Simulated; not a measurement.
# NH₂O (doublet): one geometry, many settings

Aim: run NH₂O (doublet) at one geometry under a spread of methods and options, and see what each costs and gives.

Program: an electronic-structure code, Gaussian basis. Level of theory: the settings change from run to run. These are calculated values, not measurements.

18 further runs of the same task are left out: 9 that didn't finish, 9 set aside as unsound or not needed.

## (1) The system

The geometry is a PBE0/def2-TZVP stationary point (not a proven minimum).

4 atoms, charge 0, spin multiplicity 2.

Atoms are counted from 1 here; the program's logs count them from 0.

Bond lengths: N1–O2 1.262 Å, N1–H3 1.014 Å, N1–H4 1.014 Å. Angles: O2–N1–H3 120.2°, O2–N1–H4 120.2°, H3–N1–H4 119.6°.

## (2) HF/def2-SVP

Contents of in.yaml:

```yaml
crystal:
  periodic: [false, false, false]
  atoms:
    - {symbol: N, position_ang: [0.000000, 0.000000, 0.598418]}
    - {symbol: O, position_ang: [0.000000, 0.000000, -0.663532]}
    - {symbol: H, position_ang: [0.000000, 0.876220, 1.108323]}
    - {symbol: H, position_ang: [0.000000, -0.876220, 1.108323]}
basis:
  gaussian: {orbitals: def2-SVP}
magnetization: {spin_polarized: true, initial_magnetization: 1}
hamiltonian: {xc: hf}
output: {orbitals: {seedname: orbitals}}
```

Started as:

```bash
dft run in.yaml --threads 1 --pin off --events-out ev --progress --plain --max-ram 2393MiB
```

What it wrote:

```text
Functional definition: HF
  name "HF"
  cite "Fock, Z. Phys. 61, 126 (1930) doi:10.1007/BF01340294"
  parent pbe
  exchange = exact_x
  correlation = 0
374 factors; integrals over basis functions are off by at most 1.6e-3 eV
mean field evaluation 1: about -3543.5853 eV, gradient 1.9e1 eV
mean field evaluation 2: about -3543.6604 eV, gradient 1.9e1 eV
mean field evaluation 4: about -3545.2598 eV, gradient 2.3e0 eV
mean field evaluation 8: about -3545.4056 eV, gradient 6.1e-1 eV
mean field evaluation 16: about -3545.4198 eV, gradient 1.5e-5 eV
mean field -3545.41980743 eV, -130.2917747512 hartree, gradient 1.5e-5 eV, S^2 0.761918; 0 other end points of the search recorded, 0 dependent functions left out
reference -3545.41980743 eV, -130.2917747512 hartree; 9, 8 occupied and 29, 30 virtual orbitals, 374 factors
Total energy: -3545.41980743 eV, -130.2917747512 hartree
```

Wall time 0.27 s (1 thread of Intel Xeon Platinum 8259CL at 2.50GHz, shared host).

From the report: ⟨S²⟩ of the determinant 0.762 (pure doublet: 0.75).

## (3) BCCD/cc-pVDZ

Edit in.yaml of step 2 so:

```diff
@@ -8,5 +8,6 @@
 basis:
-  gaussian: {orbitals: def2-SVP}
-magnetization: {spin_polarized: true, initial_magnetization: 1}
-hamiltonian: {xc: hf}
-output: {orbitals: {seedname: orbitals}}
+  gaussian: {orbitals: cc-pVDZ}
+magnetization: {spin_polarized: false, initial_magnetization: 1}
+hamiltonian: {xc: {name: PBE0}}
+correlation: {method: bccd, electrons: outside_noble_gas}
+scf: {lower_state_search: off}
```

Same command.

What it wrote, shortened:

```text
Functional definition: PBE0
  name "PBE0"
  cite "Adamo & Barone, J. Chem. Phys. 110, 6158 (1999) doi:10.1063/1.478522"
  cite "Perdew, Burke & Ernzerhof, Phys. Rev. Lett. 77, 3865 (1996) doi:10.1103/PhysRevLett.77.3865"
  parent pbe
[...]
351 factors; integrals over basis functions are off by at most 1.3e-3 eV
[...]
mean field -3563.42030784 eV, -130.9532809402 hartree, gradient 3.5e-6 eV, S^2 0.750000; 0 other end points of the search recorded, 0 dependent functions left out
2 core orbitals not correlated: weight in the atoms' cores, before any rotation towards them, 1.000 or more for the frozen orbitals, at most 0.000 for the correlated occupied ones
reference -3548.06146910 eV, -130.3888540270 hartree; 7, 6 occupied and 29, 30 virtual orbitals, 351 factors
second order -9.55711792 eV of doubles, -0.27158301 eV of singles
cycle   1  -9.71898157 eV  change    1.1e-1 eV  update   5.9e-2
[...]
cycle  10  -9.97753458 eV  change    1.3e-5 eV  update   1.1e-5
Total energy: -3558.03900368 eV, -130.7555216598 hartree
Checks for a lower state left out: stability, starts, cluster_reference, orbital_swaps, neighbouring_geometries, increment
```

It took 1.4 s on 1 thread of Intel Xeon Platinum 8259CL at 2.50GHz, shared host.

From the report: correlation -9.9775 eV; largest double amplitude 0.04.

## (4) MP2 on UHF/cc-pVDZ

Edit in.yaml of step 3 so:

```diff
@@ -9,5 +9,5 @@
   gaussian: {orbitals: cc-pVDZ}
-magnetization: {spin_polarized: false, initial_magnetization: 1}
-hamiltonian: {xc: {name: PBE0}}
-correlation: {method: bccd, electrons: outside_noble_gas}
+magnetization: {spin_polarized: true, initial_magnetization: 1}
+correlation: {method: mp2, electrons: valence}
 scf: {lower_state_search: off}
+output: {forces: true}
```

Same command.

What it wrote, shortened:

```text
Functional definition: HF
  name "HF"
  cite "Fock, Z. Phys. 61, 126 (1930) doi:10.1007/BF01340294"
  parent pbe
[...]
351 factors; integrals over basis functions are off by at most 1.3e-3 eV
[...]
mean field -3548.49423179 eV, -130.4047577624 hartree, gradient 2.4e-6 eV, S^2 0.762104; 0 other end points of the search recorded, 0 dependent functions left out
2 core orbitals not correlated: weight in the atoms' cores, before any rotation towards them, 1.000 or more for the frozen orbitals, at most 0.000 for the correlated occupied ones
reference -3548.49423179 eV, -130.4047577624 hartree; 7, 6 occupied and 29, 30 virtual orbitals, 351 factors
second order -9.02496613 eV of doubles, -0.00000000 eV of singles
[...]
Total energy: -3557.51919791 eV, -130.7364191503 hartree
Atom 0 at     0.000000     0.000000     0.598418 Å, force    -0.000000    -0.000000    -0.221598 eV/Å
Atom 1 at     0.000000     0.000000    -0.663532 Å, force     0.000000     0.000000    -0.244180 eV/Å
Atom 2 at     0.000000     0.876220     1.108323 Å, force     0.000000     0.248587     0.232889 eV/Å
Atom 3 at     0.000000    -0.876220     1.108323 Å, force     0.000000    -0.248587     0.232889 eV/Å
Dipole moment:    -0.000000    -0.000000     0.677745 e Å
Checks for a lower state left out: starts, cluster_reference, orbital_swaps, neighbouring_geometries, increment
```

It took 0.48 s on 1 thread of Intel Xeon Platinum 8259CL at 2.50GHz, shared host.

From the report: ⟨S²⟩ of the determinant 0.762 (pure doublet: 0.75).

## (5) CASCI(11,8)/STO-3G

Contents of in.yaml:

```yaml
crystal:
  periodic: [false, false, false]
  atoms:
    - {symbol: N, position_ang: [0.000000, 0.000000, 0.598418]}
    - {symbol: O, position_ang: [0.000000, 0.000000, -0.663532]}
    - {symbol: H, position_ang: [0.000000, 0.876220, 1.108323]}
    - {symbol: H, position_ang: [0.000000, -0.876220, 1.108323]}
basis:
  gaussian: {orbitals: STO-3G}
magnetization: {spin_polarized: false, initial_magnetization: 1}
hamiltonian: {pseudopotentials: {relativity: none}}
correlation: {active_space: {window: {electrons: 11, orbitals: 8}, fixed_orbitals: true}}
output: {forces: true}
```

Same command.

What it wrote, shortened:

```text
Functional definition: HF
  name "HF"
  cite "Fock, Z. Phys. 61, 126 (1930) doi:10.1007/BF01340294"
  parent pbe
[...]
166 factors; integrals over basis functions are off by at most 1.5e-5 eV
[...]
mean field -3501.27038832 eV, -128.6693135243 hartree, gradient 3.9e-7 eV, S^2 0.750000; 3 other end points of the search recorded, 0 dependent functions left out
reference -3501.27038832 eV, -128.6693135243 hartree; 9, 8 occupied and 3, 4 virtual orbitals, 166 factors
state -3502.35729552 eV, -128.7092566272 hartree
[...]
Total energy: -3502.35729552 eV, -128.7092566272 hartree
Atom 0 at     0.000000     0.000000     0.598418 Å, force    -0.000000    -0.000000     2.895979 eV/Å
Atom 1 at     0.000000     0.000000    -0.663532 Å, force    -0.000000     0.000000    -6.018446 eV/Å
Atom 2 at     0.000000     0.876220     1.108323 Å, force     0.000000     1.368481     1.561234 eV/Å
Atom 3 at     0.000000    -0.876220     1.108323 Å, force     0.000000    -1.368481     1.561234 eV/Å
Dipole moment:    -0.000000     0.000000     0.390568 e Å
```

It took 0.21 s on 1 thread of Intel Xeon Platinum 8259CL at 2.50GHz, shared host.

From the report: 402 determinants; active occupations 2.00, 1.99, 1.99, 1.99, 1.98, 1.01, 0.02, 0.02.

## (6) MP2 on ROHF/6-31G*

Edit in.yaml of step 5 so:

```diff
@@ -8,6 +8,7 @@
 basis:
-  gaussian: {orbitals: STO-3G}
+  gaussian: {orbitals: "6-31G*"}
 magnetization: {spin_polarized: false, initial_magnetization: 1}
-hamiltonian: {pseudopotentials: {relativity: none}}
-correlation: {active_space: {window: {electrons: 11, orbitals: 8}, fixed_orbitals: true}}
+correlation: {method: mp2, electrons: outside_noble_gas}
+accuracy: high
+scf: {lower_state_search: full}
 output: {forces: true}
```

Same command.

What it wrote, shortened:

```text
Functional definition: HF
  name "HF"
  cite "Fock, Z. Phys. 61, 126 (1930) doi:10.1007/BF01340294"
  parent pbe
[...]
658 factors; integrals over basis functions are off by at most 3.0e-9 eV
[...]
mean field -3547.83340982 eV, -130.3804730032 hartree, gradient 1.5e-8 eV, S^2 0.750000; 5 other end points of the search recorded, 0 dependent functions left out
2 core orbitals not correlated: weight in the atoms' cores, before any rotation towards them, 1.000 or more for the frozen orbitals, at most 0.000 for the correlated occupied ones
reference -3547.83340982 eV, -130.3804730032 hartree; 7, 6 occupied and 25, 26 virtual orbitals, 658 factors
second order -8.77687244 eV of doubles, -0.12658947 eV of singles
[...]
Total energy: -3556.73687174 eV, -130.7076691936 hartree
Atom 0 at     0.000000     0.000000     0.598418 Å, force    -0.000000     0.000000     0.067522 eV/Å
Atom 1 at     0.000000     0.000000    -0.663532 Å, force     0.000000    -0.000000    -0.351560 eV/Å
Atom 2 at     0.000000     0.876220     1.108323 Å, force    -0.000000     0.134096     0.142019 eV/Å
Atom 3 at     0.000000    -0.876220     1.108323 Å, force     0.000000    -0.134096     0.142019 eV/Å
Dipole moment:    -0.000000    -0.000000     0.742488 e Å
```

Wall time 1.3 s (1 thread of Intel Xeon Platinum 8259CL at 2.50GHz, shared host).

## (7) BCCD on ROHF/cc-pVDZ

Edit in.yaml of step 6 so:

```diff
@@ -8,7 +8,4 @@
 basis:
-  gaussian: {orbitals: "6-31G*"}
+  gaussian: {orbitals: cc-pVDZ}
 magnetization: {spin_polarized: false, initial_magnetization: 1}
-correlation: {method: mp2, electrons: outside_noble_gas}
-accuracy: high
-scf: {lower_state_search: full}
-output: {forces: true}
+correlation: {method: bccd, electrons: all}
```

The command is unchanged.

What it wrote, shortened:

```text
Functional definition: HF
  name "HF"
  cite "Fock, Z. Phys. 61, 126 (1930) doi:10.1007/BF01340294"
  parent pbe
[...]
351 factors; integrals over basis functions are off by at most 1.3e-3 eV
[...]
mean field -3548.30030091 eV, -130.3976309342 hartree, gradient 5.1e-6 eV, S^2 0.750000; 1 other end points of the search recorded, 0 dependent functions left out
[...]
determinant -3548.30030091 eV, -130.3976309342 hartree, with singles and doubles -3558.18049369 eV, -130.7607213218 hartree
determinant -3546.24974726 eV, -130.3222744775 hartree, with singles and doubles -3555.53220478 eV, -130.6633984993 hartree
reference -3548.30030091 eV, -130.3976309342 hartree; 9, 8 occupied and 29, 30 virtual orbitals, 351 factors
second order -9.26899052 eV of doubles, -0.12594453 eV of singles
cycle   1  -9.86599155 eV  change    1.4e-2 eV  update   1.1e-2
[...]
cycle   8  -9.87080075 eV  change   -9.6e-6 eV  update   1.1e-5
Total energy: -3558.17110166 eV, -130.7603761709 hartree
```

It took 2 s on 1 thread of Intel Xeon Platinum 8259CL at 2.50GHz, shared host.

From the report: correlation -9.8708 eV; largest double amplitude 0.04.

## (8) HF/6-31G

Edit in.yaml of step 7 so:

```diff
@@ -8,4 +8,5 @@
 basis:
-  gaussian: {orbitals: cc-pVDZ}
-magnetization: {spin_polarized: false, initial_magnetization: 1}
-correlation: {method: bccd, electrons: all}
+  gaussian: {orbitals: 6-31G}
+magnetization: {spin_polarized: true, initial_magnetization: 1}
+hamiltonian: {xc: hf}
+output: {forces: true, orbitals: {seedname: orbitals}}
```

Launched as before.

What it wrote, shortened:

```text
Functional definition: HF
  name "HF"
  cite "Fock, Z. Phys. 61, 126 (1930) doi:10.1007/BF01340294"
  parent pbe
[...]
276 factors; integrals over basis functions are off by at most 2.5e-4 eV
[...]
mean field -3546.71692412 eV, -130.3394429103 hartree, gradient 1.9e-5 eV, S^2 0.760054; 0 other end points of the search recorded, 0 dependent functions left out
[...]
reference -3546.71692412 eV, -130.3394429103 hartree; 9, 8 occupied and 13, 14 virtual orbitals, 276 factors
Total energy: -3546.71692412 eV, -130.3394429103 hartree
Atom 0 at     0.000000     0.000000     0.598418 Å, force    -0.000000     0.000000     3.396356 eV/Å
Atom 1 at     0.000000     0.000000    -0.663532 Å, force    -0.000000    -0.000000    -2.163201 eV/Å
Atom 2 at     0.000000     0.876220     1.108323 Å, force     0.000000    -0.868733    -0.616578 eV/Å
Atom 3 at     0.000000    -0.876220     1.108323 Å, force    -0.000000     0.868733    -0.616578 eV/Å
Dipole moment:     0.000000    -0.000000     0.636809 e Å
```

It took 0.24 s on 1 thread of Intel Xeon Platinum 8259CL at 2.50GHz, shared host.

From the report: ⟨S²⟩ of the determinant 0.760 (pure doublet: 0.75).

## (9) BCCD(T) on UHF/cc-pVDZ

Edit in.yaml of step 8 so:

```diff
@@ -8,5 +8,4 @@
 basis:
-  gaussian: {orbitals: 6-31G}
+  gaussian: {orbitals: cc-pVDZ}
 magnetization: {spin_polarized: true, initial_magnetization: 1}
-hamiltonian: {xc: hf}
-output: {forces: true, orbitals: {seedname: orbitals}}
+correlation: {method: bccd_t, electrons: outside_noble_gas}
```

The command is unchanged.

What it wrote, shortened:

```text
Functional definition: HF
  name "HF"
  cite "Fock, Z. Phys. 61, 126 (1930) doi:10.1007/BF01340294"
  parent pbe
[...]
351 factors; integrals over basis functions are off by at most 1.3e-3 eV
[...]
mean field -3548.49423179 eV, -130.4047577624 hartree, gradient 2.4e-6 eV, S^2 0.762104; 1 other end points of the search recorded, 0 dependent functions left out
determinant -3548.49423179 eV, -130.4047577624 hartree, with singles and doubles -3558.07599013 eV, -130.7568808869 hartree
determinant -3546.37388563 eV, -130.3268364784 hartree, with singles and doubles -3555.42151314 eV, -130.6593306568 hartree
2 core orbitals not correlated: weight in the atoms' cores, before any rotation towards them, 1.000 or more for the frozen orbitals, at most 0.000 for the correlated occupied ones
reference -3548.49423179 eV, -130.4047577624 hartree; 7, 6 occupied and 29, 30 virtual orbitals, 351 factors
second order -9.02496613 eV of doubles, -0.00000000 eV of singles
cycle   1  -9.55978239 eV  change    2.2e-2 eV  update   8.6e-3
[...]
cycle   8  -9.56515103 eV  change   -6.5e-6 eV  update   5.8e-6
perturbative correction -0.23885173 eV, -0.0087776391 hartree
Total energy: -3558.29823455 eV, -130.7650482184 hartree
```

Run time: 2.1 s. Hardware: 1 thread of Intel Xeon Platinum 8259CL at 2.50GHz, shared host.

From the report: ⟨S²⟩ of the determinant 0.762 (pure doublet: 0.75); correlation -9.8040 eV; largest double amplitude 0.04.

## (10) BCCD(T)/6-31G

Edit in.yaml of step 9 so:

```diff
@@ -8,4 +8,6 @@
 basis:
-  gaussian: {orbitals: cc-pVDZ}
-magnetization: {spin_polarized: true, initial_magnetization: 1}
-correlation: {method: bccd_t, electrons: outside_noble_gas}
+  gaussian: {orbitals: 6-31G}
+magnetization: {spin_polarized: false, initial_magnetization: 1}
+hamiltonian: {xc: {name: B3LYP}}
+correlation: {method: bccd_t, electrons: valence}
+output: {forces: true}
```

The command is unchanged.

What it wrote, shortened:

```text
Functional definition: B3LYP
  name "B3LYP"
  cite "Stephens, Devlin, Chabalowski & Frisch, J. Phys. Chem. 98, 11623 (1994) doi:10.1021/j100096a001"
  cite "Becke, Phys. Rev. A 38, 3098 (1988) doi:10.1103/PhysRevA.38.3098"
  cite "Lee, Yang & Parr, Phys. Rev. B 37, 785 (1988) doi:10.1103/PhysRevB.37.785"
  cite "Vosko, Wilk & Nusair, Can. J. Phys. 58, 1200 (1980) doi:10.1139/p80-159"
[...]
276 factors; integrals over basis functions are off by at most 2.5e-4 eV
[...]
mean field -3565.87286144 eV, -131.0434106224 hartree, gradient 6.2e-6 eV, S^2 0.750000; 0 other end points of the search recorded, 0 dependent functions left out
2 core orbitals not correlated: weight in the atoms' cores, before any rotation towards them, 1.000 or more for the frozen orbitals, at most 0.000 for the correlated occupied ones
reference -3546.29789827 eV, -130.3240439944 hartree; 7, 6 occupied and 13, 14 virtual orbitals, 276 factors
second order -6.21303936 eV of doubles, -0.25868080 eV of singles
cycle   1  -6.31729254 eV  change    1.5e-1 eV  update   5.7e-2
[...]
cycle  12  -6.54098919 eV  change    1.5e-7 eV  update   1.0e-6
perturbative correction -0.12707873 eV, -0.0046700570 hartree
[...]
Total energy: -3552.96596619 eV, -130.5690909706 hartree
Atom 0 at     0.000000     0.000000     0.598418 Å, force     0.000000     0.000000     3.759982 eV/Å
Atom 1 at     0.000000     0.000000    -0.663532 Å, force    -0.000000     0.000000    -4.195362 eV/Å
Atom 2 at     0.000000     0.876220     1.108323 Å, force    -0.000000     0.111395     0.217690 eV/Å
Atom 3 at     0.000000    -0.876220     1.108323 Å, force     0.000000    -0.111395     0.217690 eV/Å
Dipole moment:     0.000000     0.000000     0.689692 e Å
```

Wall time 2.3 s (1 thread of Intel Xeon Platinum 8259CL at 2.50GHz, shared host).

From the report: correlation -6.6681 eV; largest double amplitude 0.05.

## (11) All runs side by side

Where basis and cores are those of an earlier UCCSDT(Q)/cc-pVDZ run (-3558.3356 eV), and the state is the same kind, the miss against it is given.

| level | correlated | functions | energy (eV) | from UCCSDT(Q) (meV) | time |
| --- | --- | --- | --- | --- | --- |
| HF/def2-SVP |  | 38 | -3545.4198 |  | 0.27 s |
| BCCD/cc-pVDZ (on PBE0 orbitals) | outside noble gas | 38 | -3558.0390 | 296.6 | 1.4 s |
| MP2 on UHF/cc-pVDZ | valence | 38 | -3557.5192 | 816.4 | 0.48 s |
| CASCI(11,8)/STO-3G |  | 12 | -3502.3573 |  | 0.21 s |
| MP2 on ROHF/6-31G* | outside noble gas | 34 | -3556.7369 |  | 1.3 s |
| BCCD on ROHF/cc-pVDZ | all | 38 | -3558.1711 |  | 2 s |
| HF/6-31G |  | 22 | -3546.7169 |  | 0.24 s |
| BCCD(T) on UHF/cc-pVDZ | outside noble gas | 38 | -3558.2982 | 37.4 | 2.1 s |
| BCCD(T)/6-31G (on B3LYP orbitals) | valence | 22 | -3552.9660 |  | 2.3 s |

## (12) Summary of results

| quantity | value |
| --- | --- |
| runs | 9 |
| quickest | CASCI(11,8)/STO-3G, 0.21 s |
| slowest | BCCD(T)/6-31G (on B3LYP orbitals), 2.3 s |

What this shows: Total energies in different bases, with other cores or another treatment of relativity can't be set against each other. BCCD(T)/6-31G (on B3LYP orbitals) took 11 times as long as CASCI(11,8)/STO-3G; the jobs differ in more than the method. Among the correlated runs with a miss given, it spans +37 to +816 meV. Cores frozen from Kohn-Sham orbitals shift the total energy.
